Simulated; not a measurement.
**N2O (singlet): wB97M-V, HSE06, B2PLYP, RKS PBE0, RPA-PBE over a series of basis sets**

Aim: see how these functionals change with the basis for N2O (singlet), beside the wave-function levels in the same sets.

Method: all electrons in the functionals, frozen cores in the correlation of double hybrids and RPA; program: unnamed code, Gaussian basis.

The runs, in order: wB97M-V, HSE06, B2PLYP, RKS PBE0, RPA-PBE, at STO-3G; 6-31G; cc-pVDZ; 6-31G*; cc-pVTZ; cc-pVQZ.

10 further runs of the same task are left out: 1 that didn't finish, 9 set aside as unsound or not needed.

**1. The geometry**

The geometry is an MP2(full)/6-31G* stationary point (not a proven minimum).

3 atoms, charge 0, spin multiplicity 1.

Atoms are counted from 1 here; the program's logs count them from 0.

Bond lengths: N1–N2 1.171 Å, N2–O3 1.192 Å. Angles: N1–N2–O3 180.0°.

No dispersion term is added; wB97M-V holds VV10 nonlocal correlation. HSE06 is the plane-wave form.

**2. wB97M-V, STO-3G**

The input, in.yaml:

```yaml
crystal:
  periodic: [false, false, false]
  atoms:
    - {symbol: N, position_ang: [0.000000, 0.000000, -1.178102]}
    - {symbol: N, position_ang: [0.000000, 0.000000, -0.006984]}
    - {symbol: O, position_ang: [0.000000, 0.000000, 1.185085]}
basis:
  gaussian: {orbitals: STO-3G}
magnetization: {spin_polarized: true, initial_magnetization: 0}
hamiltonian: {xc: {name: wB97M-V}}
output: {orbitals: {seedname: orbitals}}
```

On the command line:

```
dft run in.yaml --threads 1 --pin off --events-out ev --progress --plain --max-ram 3956MiB --backend cpu
```

Log, cut to the lines that bear on the results:

```text
Functional definition: wB97M-V
  name "wB97M-V"
  cite "Mardirossian & Head-Gordon, J. Chem. Phys. 144, 214110 (2016) doi:10.1063/1.4952647"
  cite "Becke, J. Chem. Phys. 107, 8554 (1997) doi:10.1063/1.475007"
  cite "Vydrov & Van Voorhis, J. Chem. Phys. 133, 244103 (2010) doi:10.1063/1.3521275"
  # Of w^i u^j: cxij and so on, Table III.
[...]
  gx(w, u) = 1 - cx + cx01*u + cx10*w
  gss(w, u) = css00 + css04*u^4 + css10*w + css20*w^2 + css43*w^4*u^3
  gos(w, u) = cos00 + cos10*w + (cos20 + cos21*u)*w^2 + (cos60 + cos61*u)*w^6
[...]
      + integral(e_c_pw_mod_opposite_spin*gos(b97_w_opposite, b97_u_opposite)) + vv10(b, c)
209 factors; integrals over basis functions are off by at most 2.0e-5 eV
66 factors; integrals over basis functions are off by at most 6.3e-7 eV
[...]
mean field -4956.46374718 eV, -182.1466830971 hartree, gradient 5.1e-5 eV, S^2 0.000000; 0 other end points of the search recorded, 0 dependent functions left out
reference -4956.46375572 eV, -182.1466834108 hartree; 11, 11 occupied and 4, 4 virtual orbitals, 209 factors
Total energy: -4956.46375572 eV, -182.1466834108 hartree
```

It took 1.1 s on 1 thread of AMD EPYC 7R13, shared host.

From the report: ⟨S²⟩ of the determinant 0.000 (pure singlet: 0.00).

**3. wB97M-V, 6-31G**

in.yaml: that of step 2 with these lines changed.

```diff
@@ -7,3 +7,3 @@
 basis:
-  gaussian: {orbitals: STO-3G}
+  gaussian: {orbitals: 6-31G}
 magnetization: {spin_polarized: true, initial_magnetization: 0}
```

The command is unchanged.

Log, cut to the lines that bear on the results:

```text
Functional definition: wB97M-V
  name "wB97M-V"
  cite "Mardirossian & Head-Gordon, J. Chem. Phys. 144, 214110 (2016) doi:10.1063/1.4952647"
  cite "Becke, J. Chem. Phys. 107, 8554 (1997) doi:10.1063/1.475007"
  cite "Vydrov & Van Voorhis, J. Chem. Phys. 133, 244103 (2010) doi:10.1063/1.3521275"
  # Of w^i u^j: cxij and so on, Table III.
[...]
  gx(w, u) = 1 - cx + cx01*u + cx10*w
[...]
348 factors; integrals over basis functions are off by at most 9.8e-5 eV
116 factors; integrals over basis functions are off by at most 3.2e-6 eV
[...]
mean field -5020.98798775 eV, -184.5179052018 hartree, gradient 1.8e-5 eV, S^2 0.000000; 0 other end points of the search recorded, 0 dependent functions left out
reference -5020.98800044 eV, -184.5179056683 hartree; 11, 11 occupied and 16, 16 virtual orbitals, 348 factors
Total energy: -5020.98800044 eV, -184.5179056683 hartree
```

Wall time 1.6 s (1 thread of AMD EPYC 7R13, shared host).

From the report: ⟨S²⟩ of the determinant 0.000 (pure singlet: 0.00).

**4. wB97M-V, cc-pVDZ**

in.yaml: that of step 3 with these lines changed.

```diff
@@ -7,3 +7,3 @@
 basis:
-  gaussian: {orbitals: 6-31G}
+  gaussian: {orbitals: cc-pVDZ}
 magnetization: {spin_polarized: true, initial_magnetization: 0}
```

Same command.

Log, cut to the lines that bear on the results:

```text
Functional definition: wB97M-V
  name "wB97M-V"
  cite "Mardirossian & Head-Gordon, J. Chem. Phys. 144, 214110 (2016) doi:10.1063/1.4952647"
  cite "Becke, J. Chem. Phys. 107, 8554 (1997) doi:10.1063/1.475007"
  cite "Vydrov & Van Voorhis, J. Chem. Phys. 133, 244103 (2010) doi:10.1063/1.3521275"
  # Of w^i u^j: cxij and so on, Table III.
[...]
  gx(w, u) = 1 - cx + cx01*u + cx10*w
[...]
403 factors; integrals over basis functions are off by at most 1.0e-3 eV
85 factors; integrals over basis functions are off by at most 1.8e-5 eV
[...]
mean field -5023.95356013 eV, -184.6268879766 hartree, gradient 8.7e-6 eV, S^2 0.000000; 0 other end points of the search recorded, 0 dependent functions left out
reference -5023.95357251 eV, -184.6268884316 hartree; 11, 11 occupied and 31, 31 virtual orbitals, 403 factors
Total energy: -5023.95357251 eV, -184.6268884316 hartree
```

It took 2 s on 1 thread of AMD EPYC 7R13, shared host.

From the report: ⟨S²⟩ of the determinant 0.000 (pure singlet: 0.00).

**5. wB97M-V, 6-31G***

in.yaml: that of step 4 with these lines changed.

```diff
@@ -7,3 +7,3 @@
 basis:
-  gaussian: {orbitals: cc-pVDZ}
+  gaussian: {orbitals: "6-31G*"}
 magnetization: {spin_polarized: true, initial_magnetization: 0}
```

Launched as before.

Log, cut to the lines that bear on the results:

```text
Functional definition: wB97M-V
  name "wB97M-V"
  cite "Mardirossian & Head-Gordon, J. Chem. Phys. 144, 214110 (2016) doi:10.1063/1.4952647"
  cite "Becke, J. Chem. Phys. 107, 8554 (1997) doi:10.1063/1.475007"
  cite "Vydrov & Van Voorhis, J. Chem. Phys. 133, 244103 (2010) doi:10.1063/1.3521275"
  # Of w^i u^j: cxij and so on, Table III.
[...]
  gx(w, u) = 1 - cx + cx01*u + cx10*w
[...]
403 factors; integrals over basis functions are off by at most 6.8e-4 eV
90 factors; integrals over basis functions are off by at most 1.9e-5 eV
[...]
mean field -5023.44082501 eV, -184.6080453088 hartree, gradient 1.0e-5 eV, S^2 0.000000; 0 other end points of the search recorded, 0 dependent functions left out
reference -5023.44083770 eV, -184.6080457749 hartree; 11, 11 occupied and 34, 34 virtual orbitals, 403 factors
Total energy: -5023.44083770 eV, -184.6080457749 hartree
```

Wall time 2.2 s (1 thread of AMD EPYC 7R13, shared host).

From the report: ⟨S²⟩ of the determinant 0.000 (pure singlet: 0.00).

**6. wB97M-V, cc-pVTZ**

in.yaml: that of step 5 with these lines changed.

```diff
@@ -7,5 +7,5 @@
 basis:
-  gaussian: {orbitals: "6-31G*"}
+  gaussian: {orbitals: cc-pVTZ}
 magnetization: {spin_polarized: true, initial_magnetization: 0}
 hamiltonian: {xc: {name: wB97M-V}}
-output: {orbitals: {seedname: orbitals}}
+output: {forces: true, orbitals: {seedname: orbitals}}
```

Launched as before.

Log, cut to the lines that bear on the results:

```text
Functional definition: wB97M-V
  name "wB97M-V"
  cite "Mardirossian & Head-Gordon, J. Chem. Phys. 144, 214110 (2016) doi:10.1063/1.4952647"
  cite "Becke, J. Chem. Phys. 107, 8554 (1997) doi:10.1063/1.475007"
  cite "Vydrov & Van Voorhis, J. Chem. Phys. 133, 244103 (2010) doi:10.1063/1.3521275"
  # Of w^i u^j: cxij and so on, Table III.
[...]
  gx(w, u) = 1 - cx + cx01*u + cx10*w
[...]
reference -5025.38275171 eV, -184.6794097986 hartree; 11, 11 occupied and 79, 79 virtual orbitals, 517 factors
Total energy: -5025.38275171 eV, -184.6794097986 hartree
Atom 0 at     0.000000     0.000000    -1.178102 Å, force     0.000000     0.000000     5.965432 eV/Å
Atom 1 at     0.000000     0.000000    -0.006984 Å, force    -0.000000    -0.000000    -4.783335 eV/Å
Atom 2 at     0.000000     0.000000     1.185085 Å, force    -0.000000    -0.000000    -1.182097 eV/Å
Dipole moment:    -0.000000    -0.000000    -0.008166 e Å
```

Run time: 3.1 s. Hardware: 1 thread of AMD EPYC 7R13, shared host.

From the report: ⟨S²⟩ of the determinant 0.000 (pure singlet: 0.00).

**7. wB97M-V, cc-pVQZ**

in.yaml: that of step 6 with these lines changed.

```diff
@@ -7,5 +7,5 @@
 basis:
-  gaussian: {orbitals: cc-pVTZ}
+  gaussian: {orbitals: cc-pVQZ}
 magnetization: {spin_polarized: true, initial_magnetization: 0}
 hamiltonian: {xc: {name: wB97M-V}}
-output: {forces: true, orbitals: {seedname: orbitals}}
+output: {orbitals: {seedname: orbitals}}
```

On the command line:

```
dft run in.yaml --threads 5 --pin off --events-out ev --progress --plain --max-ram 130560MiB --backend cuda --devices 0, --max-vram 75GiB
```

Log, cut to the lines that bear on the results:

```text
Functional definition: wB97M-V
  name "wB97M-V"
  cite "Mardirossian & Head-Gordon, J. Chem. Phys. 144, 214110 (2016) doi:10.1063/1.4952647"
  cite "Becke, J. Chem. Phys. 107, 8554 (1997) doi:10.1063/1.475007"
  cite "Vydrov & Van Voorhis, J. Chem. Phys. 133, 244103 (2010) doi:10.1063/1.3521275"
  # Of w^i u^j: cxij and so on, Table III.
[...]
  gx(w, u) = 1 - cx + cx01*u + cx10*w
[...]
      + integral(e_c_pw_mod_opposite_spin*gos(b97_w_opposite, b97_u_opposite)) + vv10(b, c)
564 factors; their error is unknown
114 factors; integrals over basis functions are off by at most 1.1e-5 eV
[...]
mean field -5025.78970592 eV, -184.6943650898 hartree, gradient 1.7e-5 eV, S^2 0.000000; 0 other end points of the search recorded, 0 dependent functions left out
reference -5025.78972720 eV, -184.6943658720 hartree; 11, 11 occupied and 154, 154 virtual orbitals, 564 factors
Total energy: -5025.78972720 eV, -184.6943658720 hartree
```

It took 2.5 s on 1 × H100 with 5 threads of AMD EPYC 7R13, shared host; peak host memory 0.85 GiB.

From the report: ⟨S²⟩ of the determinant 0.000 (pure singlet: 0.00).

**8. HSE06, STO-3G**

in.yaml: that of step 7 with these lines changed.

```diff
@@ -7,5 +7,4 @@
 basis:
-  gaussian: {orbitals: cc-pVQZ}
+  gaussian: {orbitals: STO-3G}
 magnetization: {spin_polarized: true, initial_magnetization: 0}
-hamiltonian: {xc: {name: wB97M-V}}
-output: {orbitals: {seedname: orbitals}}
+hamiltonian: {xc: {name: HSE06}}
```

On the command line:

```
dft run in.yaml --threads 1 --pin off --events-out ev --progress --plain --max-ram 3956MiB --backend cpu
```

Log, cut to the lines that bear on the results:

```text
Functional definition: HSE06
  name "HSE06"
  cite "Heyd, Scuseria & Ernzerhof, J. Chem. Phys. 118, 8207 (2003) doi:10.1063/1.1564060"
  cite "Krukau, Vydrov, Izmaylov & Scuseria, J. Chem. Phys. 125, 224106 (2006) doi:10.1063/1.2404663"
  cite "Heyd & Scuseria, J. Chem. Phys. 120, 7274 (2004) doi:10.1063/1.1668634"
  cite "Ernzerhof & Perdew, J. Chem. Phys. 109, 3313 (1998) doi:10.1063/1.476928"
[...]
209 factors; integrals over basis functions are off by at most 2.0e-5 eV
32 factors; integrals over basis functions are off by at most 1.8e-7 eV
[...]
mean field -4951.60287504 eV, -181.9680493408 hartree, gradient 4.9e-5 eV, S^2 0.000000; 0 other end points of the search recorded, 0 dependent functions left out
reference -4951.60288114 eV, -181.9680495651 hartree; 11, 11 occupied and 4, 4 virtual orbitals, 209 factors
Total energy: -4951.60288114 eV, -181.9680495651 hartree
```

Wall time 0.42 s (1 thread of AMD EPYC 7R13, shared host).

From the report: ⟨S²⟩ of the determinant 0.000 (pure singlet: 0.00).

**9. HSE06, 6-31G**

in.yaml: that of step 8 with these lines changed.

```diff
@@ -7,3 +7,3 @@
 basis:
-  gaussian: {orbitals: STO-3G}
+  gaussian: {orbitals: 6-31G}
 magnetization: {spin_polarized: true, initial_magnetization: 0}
```

Same command.

Log, cut to the lines that bear on the results:

```text
Functional definition: HSE06
  name "HSE06"
  cite "Heyd, Scuseria & Ernzerhof, J. Chem. Phys. 118, 8207 (2003) doi:10.1063/1.1564060"
  cite "Krukau, Vydrov, Izmaylov & Scuseria, J. Chem. Phys. 125, 224106 (2006) doi:10.1063/1.2404663"
  cite "Heyd & Scuseria, J. Chem. Phys. 120, 7274 (2004) doi:10.1063/1.1668634"
  cite "Ernzerhof & Perdew, J. Chem. Phys. 109, 3313 (1998) doi:10.1063/1.476928"
[...]
348 factors; integrals over basis functions are off by at most 9.8e-5 eV
33 factors; integrals over basis functions are off by at most 2.5e-7 eV
[...]
mean field -5016.82730532 eV, -184.3650029428 hartree, gradient 2.1e-5 eV, S^2 0.000000; 0 other end points of the search recorded, 0 dependent functions left out
reference -5016.82731524 eV, -184.3650033072 hartree; 11, 11 occupied and 16, 16 virtual orbitals, 348 factors
Total energy: -5016.82731524 eV, -184.3650033072 hartree
```

It took 0.63 s on 1 thread of AMD EPYC 7R13, shared host.

From the report: ⟨S²⟩ of the determinant 0.000 (pure singlet: 0.00).

**10. HSE06, cc-pVDZ**

in.yaml: that of step 9 with these lines changed.

```diff
@@ -7,3 +7,3 @@
 basis:
-  gaussian: {orbitals: 6-31G}
+  gaussian: {orbitals: cc-pVDZ}
 magnetization: {spin_polarized: true, initial_magnetization: 0}
```

Same command.

Log, cut to the lines that bear on the results:

```text
Functional definition: HSE06
  name "HSE06"
  cite "Heyd, Scuseria & Ernzerhof, J. Chem. Phys. 118, 8207 (2003) doi:10.1063/1.1564060"
  cite "Krukau, Vydrov, Izmaylov & Scuseria, J. Chem. Phys. 125, 224106 (2006) doi:10.1063/1.2404663"
  cite "Heyd & Scuseria, J. Chem. Phys. 120, 7274 (2004) doi:10.1063/1.1668634"
  cite "Ernzerhof & Perdew, J. Chem. Phys. 109, 3313 (1998) doi:10.1063/1.476928"
[...]
403 factors; integrals over basis functions are off by at most 1.0e-3 eV
33 factors; integrals over basis functions are off by at most 7.9e-7 eV
[...]
mean field -5019.76490105 eV, -184.4729575949 hartree, gradient 3.8e-5 eV, S^2 0.000000; 0 other end points of the search recorded, 0 dependent functions left out
reference -5019.76491005 eV, -184.4729579255 hartree; 11, 11 occupied and 31, 31 virtual orbitals, 403 factors
Total energy: -5019.76491005 eV, -184.4729579255 hartree
```

Wall time 0.78 s (1 thread of AMD EPYC 7R13, shared host).

From the report: ⟨S²⟩ of the determinant 0.000 (pure singlet: 0.00).

**11. HSE06, 6-31G***

in.yaml: that of step 10 with these lines changed.

```diff
@@ -7,3 +7,3 @@
 basis:
-  gaussian: {orbitals: cc-pVDZ}
+  gaussian: {orbitals: "6-31G*"}
 magnetization: {spin_polarized: true, initial_magnetization: 0}
```

Launched as before.

Log, cut to the lines that bear on the results:

```text
Functional definition: HSE06
  name "HSE06"
  cite "Heyd, Scuseria & Ernzerhof, J. Chem. Phys. 118, 8207 (2003) doi:10.1063/1.1564060"
  cite "Krukau, Vydrov, Izmaylov & Scuseria, J. Chem. Phys. 125, 224106 (2006) doi:10.1063/1.2404663"
  cite "Heyd & Scuseria, J. Chem. Phys. 120, 7274 (2004) doi:10.1063/1.1668634"
  cite "Ernzerhof & Perdew, J. Chem. Phys. 109, 3313 (1998) doi:10.1063/1.476928"
[...]
403 factors; integrals over basis functions are off by at most 6.8e-4 eV
33 factors; integrals over basis functions are off by at most 9.0e-7 eV
[...]
mean field -5019.25595385 eV, -184.4542541302 hartree, gradient 5.3e-5 eV, S^2 0.000000; 0 other end points of the search recorded, 0 dependent functions left out
reference -5019.25596359 eV, -184.4542544882 hartree; 11, 11 occupied and 34, 34 virtual orbitals, 403 factors
Total energy: -5019.25596359 eV, -184.4542544882 hartree
```

Wall time 0.81 s (1 thread of AMD EPYC 7R13, shared host).

From the report: ⟨S²⟩ of the determinant 0.000 (pure singlet: 0.00).

**12. HSE06, cc-pVTZ**

in.yaml: that of step 11 with these lines changed.

```diff
@@ -7,3 +7,3 @@
 basis:
-  gaussian: {orbitals: "6-31G*"}
+  gaussian: {orbitals: cc-pVTZ}
 magnetization: {spin_polarized: true, initial_magnetization: 0}
```

Same command.

Log, cut to the lines that bear on the results:

```text
Functional definition: HSE06
  name "HSE06"
  cite "Heyd, Scuseria & Ernzerhof, J. Chem. Phys. 118, 8207 (2003) doi:10.1063/1.1564060"
  cite "Krukau, Vydrov, Izmaylov & Scuseria, J. Chem. Phys. 125, 224106 (2006) doi:10.1063/1.2404663"
  cite "Heyd & Scuseria, J. Chem. Phys. 120, 7274 (2004) doi:10.1063/1.1668634"
  cite "Ernzerhof & Perdew, J. Chem. Phys. 109, 3313 (1998) doi:10.1063/1.476928"
[...]
523 factors; their error is unknown
35 factors; integrals over basis functions are off by at most 3.6e-6 eV
[...]
mean field -5021.11929380 eV, -184.5227306103 hartree, gradient 5.3e-6 eV, S^2 0.000000; 0 other end points of the search recorded, 0 dependent functions left out
reference -5021.11930652 eV, -184.5227310777 hartree; 11, 11 occupied and 79, 79 virtual orbitals, 523 factors
Total energy: -5021.11930652 eV, -184.5227310777 hartree
```

Run time: 1.2 s. Hardware: 1 thread of AMD EPYC 7R13, shared host.

From the report: ⟨S²⟩ of the determinant 0.000 (pure singlet: 0.00).

**13. HSE06, cc-pVQZ**

in.yaml: that of step 12 with these lines changed.

```diff
@@ -7,3 +7,3 @@
 basis:
-  gaussian: {orbitals: cc-pVTZ}
+  gaussian: {orbitals: cc-pVQZ}
 magnetization: {spin_polarized: true, initial_magnetization: 0}
```

On the command line:

```
dft run in.yaml --threads 5 --pin off --events-out ev --progress --plain --max-ram 130560MiB --backend cuda --devices 0, --max-vram 75GiB
```

Log, cut to the lines that bear on the results:

```text
Functional definition: HSE06
  name "HSE06"
  cite "Heyd, Scuseria & Ernzerhof, J. Chem. Phys. 118, 8207 (2003) doi:10.1063/1.1564060"
  cite "Krukau, Vydrov, Izmaylov & Scuseria, J. Chem. Phys. 125, 224106 (2006) doi:10.1063/1.2404663"
  cite "Heyd & Scuseria, J. Chem. Phys. 120, 7274 (2004) doi:10.1063/1.1668634"
  cite "Ernzerhof & Perdew, J. Chem. Phys. 109, 3313 (1998) doi:10.1063/1.476928"
[...]
564 factors; their error is unknown
35 factors; integrals over basis functions are off by at most 9.1e-6 eV
[...]
mean field -5021.50618441 eV, -184.5369485778 hartree, gradient 3.2e-5 eV, S^2 0.000000; 0 other end points of the search recorded, 0 dependent functions left out
reference -5021.50620536 eV, -184.5369493476 hartree; 11, 11 occupied and 154, 154 virtual orbitals, 564 factors
Total energy: -5021.50620536 eV, -184.5369493476 hartree
```

It took 2 s on 1 × H100 with 5 threads of AMD EPYC 7R13, shared host; peak host memory 0.81 GiB.

From the report: ⟨S²⟩ of the determinant 0.000 (pure singlet: 0.00).

**14. B2PLYP, STO-3G**

in.yaml: that of step 13 with these lines changed.

```diff
@@ -7,4 +7,5 @@
 basis:
-  gaussian: {orbitals: cc-pVQZ}
+  gaussian: {orbitals: STO-3G}
 magnetization: {spin_polarized: true, initial_magnetization: 0}
-hamiltonian: {xc: {name: HSE06}}
+hamiltonian: {xc: {name: B2PLYP}}
+correlation: {electrons: outside_noble_gas}
```

On the command line:

```
dft run in.yaml --threads 1 --pin off --events-out ev --progress --plain --max-ram 3956MiB --backend cpu
```

Log, cut to the lines that bear on the results:

```text
Functional definition: B2PLYP
  name "B2PLYP"
  cite "Grimme, J. Chem. Phys. 124, 034108 (2006) doi:10.1063/1.2148954"
  cite "Becke, Phys. Rev. A 38, 3098 (1988) doi:10.1103/PhysRevA.38.3098"
  cite "Lee, Yang & Parr, Phys. Rev. B 37, 785 (1988) doi:10.1103/PhysRevB.37.785"
[...]
209 factors; integrals over basis functions are off by at most 2.0e-5 eV
[...]
mean field -4947.58261671 eV, -181.8203075721 hartree, gradient 7.3e-6 eV, S^2 0.000000; 4 other end points of the search recorded, 0 dependent functions left out
3 core orbitals not correlated: weight in the atoms' cores, before any rotation towards them, 1.000 or more for the frozen orbitals, at most 0.000 for the correlated occupied ones
reference -4947.58266250 eV, -181.8203092550 hartree; 8, 8 occupied and 4, 4 virtual orbitals, 209 factors
second order -10.16005128 eV of doubles, -0.00000000 eV of singles
Total energy: -4950.32587635 eV, -181.9211205044 hartree
```

Run time: 0.54 s. Hardware: 1 thread of AMD EPYC 7R13, shared host.

From the report: ⟨S²⟩ of the determinant 0.000 (pure singlet: 0.00).

**15. B2PLYP, 6-31G**

in.yaml: that of step 14 with these lines changed.

```diff
@@ -7,3 +7,3 @@
 basis:
-  gaussian: {orbitals: STO-3G}
+  gaussian: {orbitals: 6-31G}
 magnetization: {spin_polarized: true, initial_magnetization: 0}
```

Same command.

Log, cut to the lines that bear on the results:

```text
Functional definition: B2PLYP
  name "B2PLYP"
  cite "Grimme, J. Chem. Phys. 124, 034108 (2006) doi:10.1063/1.2148954"
  cite "Becke, Phys. Rev. A 38, 3098 (1988) doi:10.1103/PhysRevA.38.3098"
  cite "Lee, Yang & Parr, Phys. Rev. B 37, 785 (1988) doi:10.1103/PhysRevB.37.785"
[...]
348 factors; integrals over basis functions are off by at most 9.8e-5 eV
[...]
mean field -5013.04359581 eV, -184.2259541829 hartree, gradient 2.3e-6 eV, S^2 0.000000; 2 other end points of the search recorded, 0 dependent functions left out
3 core orbitals not correlated: weight in the atoms' cores, before any rotation towards them, 1.000 or more for the frozen orbitals, at most 0.000 for the correlated occupied ones
reference -5013.04366247 eV, -184.2259566326 hartree; 8, 8 occupied and 16, 16 virtual orbitals, 348 factors
second order -15.06719514 eV of doubles, -0.00000000 eV of singles
Total energy: -5017.11180515 eV, -184.3754581189 hartree
```

It took 0.81 s on 1 thread of AMD EPYC 7R13, shared host.

From the report: ⟨S²⟩ of the determinant 0.000 (pure singlet: 0.00).

**16. B2PLYP, cc-pVDZ**

in.yaml: that of step 15 with these lines changed.

```diff
@@ -7,3 +7,3 @@
 basis:
-  gaussian: {orbitals: 6-31G}
+  gaussian: {orbitals: cc-pVDZ}
 magnetization: {spin_polarized: true, initial_magnetization: 0}
```

The command is unchanged.

Log, cut to the lines that bear on the results:

```text
Functional definition: B2PLYP
  name "B2PLYP"
  cite "Grimme, J. Chem. Phys. 124, 034108 (2006) doi:10.1063/1.2148954"
  cite "Becke, Phys. Rev. A 38, 3098 (1988) doi:10.1103/PhysRevA.38.3098"
  cite "Lee, Yang & Parr, Phys. Rev. B 37, 785 (1988) doi:10.1103/PhysRevB.37.785"
[...]
403 factors; integrals over basis functions are off by at most 1.0e-3 eV
[...]
mean field -5016.18912903 eV, -184.3415503969 hartree, gradient 2.7e-6 eV, S^2 0.000000; 2 other end points of the search recorded, 0 dependent functions left out
3 core orbitals not correlated: weight in the atoms' cores, before any rotation towards them, 1.000 or more for the frozen orbitals, at most 0.000 for the correlated occupied ones
reference -5016.18919058 eV, -184.3415526588 hartree; 8, 8 occupied and 31, 31 virtual orbitals, 403 factors
second order -18.96695543 eV of doubles, -0.00000000 eV of singles
Total energy: -5021.31026855 eV, -184.5297488029 hartree
```

It took 1.3 s on 1 thread of AMD EPYC 7R13, shared host.

From the report: ⟨S²⟩ of the determinant 0.000 (pure singlet: 0.00).

(Part 1 of 2 ends here.)
